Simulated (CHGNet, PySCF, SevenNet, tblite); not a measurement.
Ladder of methods for the cohesive energy of rock-salt LiH

Reference value: 2.49 eV/atom (measured, static lattice: zero-point vibration energy added; as tabulated in Mejia-Rodriguez and Trickey (2018), arXiv:1807.09216).

```tsv
level (code)	value (eV/atom)	cell (Å³/atom)	error (eV/atom)
GFN2-xTB (tblite)	2.88	9.70	+0.39
CHGNet-r²SCAN (CHGNet)	2.43	7.96	-0.06
SevenNet-0 (SevenNet)	2.34	8.05	-0.15
SevenNet-l3i5 (SevenNet)	2.28	8.05	-0.21
PBE (PySCF)	2.35 ± 0.04	8.05	-0.14
Hartree–Fock (PySCF)	1.83 ± 0.04	8.62	-0.66
MP2 (PySCF)	2.39 ± 0.1	8.08	-0.10
```

Leaving aside GFN2-xTB, CHGNet-r²SCAN, SevenNet-0, SevenNet-l3i5, which can be fitted to such values or carry a doubt: MP2 (-0.10 eV/atom) and PBE (-0.14 eV/atom) agree best, and their bars are too wide to rank one above the other. Hartree–Fock (-0.66 eV/atom) misses by most. Within 0.2 eV/atom: PBE, MP2. The lowest first-principles rung that does so: DFT without exact exchange (PBE).

A ± on a computed value is a rough bar: the spread of its extrapolation, a floor set from checks against published values, or a statistical error. GFN2-xTB: the free atoms are run in the same model without spin. GFN2-xTB: the method was fitted mainly to molecules. GFN2-xTB: the run uses a supercell at the zone centre in place of a k mesh. CHGNet-r²SCAN, SevenNet-0, SevenNet-l3i5: free atoms can lie outside what these potentials were trained on. Each level is taken at its own relaxed cell.

Machine-learned potentials (CHGNet-r²SCAN, SevenNet-0, SevenNet-l3i5) are trained on DFT data, which may include these solids.

Differences are worked out from the printed values.
